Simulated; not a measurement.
# Which oxides hold their oxygen?

A comparison from first-principles data. At an interface, oxygen moves towards the element that binds it most strongly. Formation energy per oxygen atom ranks the binary oxides, and the reference for it cancels in every difference.

The yardstick is α-quartz SiO2. Reaction per O atom: the row's oxide plus the reference's other element gives the reference oxide plus the row's element.

**Data**

Methods, by column (unnamed code with an older set of its potentials): ΔH_f: r²SCAN, 0 K, against the elements in the same set-up, no fitted corrections; the partner's electronegativity: pymatgen's element table.

Model: energy per O = ΔH_f × atoms per O; reaction energy = reference − row (positive: the row is not reduced).

| crystal | ΔH_f (eV/atom) | atoms per O | electronegativity of the partner (Pauling) | measured ΔH_f (eV/atom) | energy per O (eV) | reaction energy (eV) |
|---|---|---|---|---|---|---|
| RuO2 (rutile) | −1.150 | 1.500 | 2.20 | −1.05 | −1.725 | −2.76 |
| monoclinic HfO2 | −3.769 | 1.500 | 1.30 | – | −5.654 | 1.17 |
| MgO (rock salt) | −2.943 | 2.000 | 1.31 | – | −5.886 | 1.40 |
| α-quartz SiO2, reference | −2.991 | 1.500 | 1.90 | – | −4.487 | 0.00 |
| GeO2 (rutile) | −1.783 | 1.500 | 2.01 | – | −2.675 | −1.81 |
| TiO2 (anatase) | −3.293 | 1.500 | 1.54 | −3.24 | −4.940 | 0.45 |
| monoclinic ZrO2 | −3.715 | 1.500 | 1.33 | – | −5.573 | 1.09 |
| SnO2 (rutile) | −1.839 | 1.500 | 1.96 | – | −2.759 | −1.73 |

Spin–orbit coupling is left out unless named. ΔH_f counts from the lowest computed solid of each element, oxygen or nitrogen as a molecular crystal: Ge (Fd-3m), Hf (P6_3/mmc), Mg (P6_3/mmc), O (C2/m, antiferromagnetic), Ru (P6_3/mmc), Si (Fd-3m), Sn (Fd-3m), Ti (P6/mmm), Zr (P6_3/mmc).

**Worked example**

The steps for TiO2:

energy per O: −3.293 × 1.500 = −4.940 eV; reaction energy: (−4.487) − (−4.940) = 0.45 eV.

**Result**

Ranking by reaction energy, most stable first: MgO (1.40 ± 0.084), monoclinic HfO2 (1.17 ± 0.065) ≈ monoclinic ZrO2 (1.09 ± 0.065), TiO2 (0.45 ± 0.065), α-quartz SiO2 (0.00 ± 0.065), SnO2 (−1.73 ± 0.065) ≈ GeO2 (−1.81 ± 0.065), RuO2 (−2.76 ± 0.065). The ± follows from allowances picked for this note (ΔH_f 0.04 eV/atom, 0.025 eV on the figure itself), carried to first order and added in quadrature, each row's own inputs moving alone; ≈ joins neighbours closer than their two ± added in quadrature. 4 of the 7 others clearly beat the reference on this figure.

Energy per O rises with the partner's electronegativity in these rows (rank correlation 0.98 over 8 rows). The usual reason: electropositive partners give up charge most readily and bind oxygen hardest.

Not reduced by the reference's element: monoclinic HfO2, MgO, TiO2, monoclinic ZrO2 (the elements of such rows can in turn scavenge oxygen from α-quartz SiO2). Reduced: RuO2, GeO2, SnO2.

ΔH_f, computed minus measured: RuO2 −0.10 eV/atom, TiO2 −0.05 eV/atom.

**Caveats**

Lower oxides of the row's element, ternary and intermetallic products and entropy are ignored and can undo a positive result. Uncorrected formation energies carry the functional's error for the molecule, which cancels in the reaction energy. Phases over 50 meV/atom above the lowest one at hand were not drawn (by r²SCAN where it compared them, else by the largest value; a layered or molecular lowest phase counts only with a dispersion term); other phases could lie lower still. The rows are a sample and no shortlist: familiar crystals first, some related and some not, whatever their agreement with measurement; tables with many equal figures were not kept. Limits of the draw: ΔH_f under −0.1 eV/atom; for ΔH_f, runs without a dispersion term, no Mn, and elements whose lowest cell is their usual one. As a rule kept out of such tables: 4f compounds, open-shell compounds run without a Hubbard term, cells found unstable in the tests at hand, cells close to a higher symmetry, and runs set to a pressure or over 12 % in volume from the crystal's fullest run. A dash marks a value that is not given here.

A measured value of the kinds listed is shown where the reference table holds a checked lead value of that kind for the structure, not marked there as doubtful, approximate or recalled, whatever its agreement with ours; values from the Materials Project, the COD, web pages and sources after 2024 are not used, and direct gaps only where our runs find the gap direct. Sources of the measured entries: RuO2 ΔH_f (room temperature; 298 K), TiO2 ΔH_f (room temperature; 298 K), as given in arXiv:1811.08952. Differences from them hold thermal and zero-point effects unless the basis says static lattice.
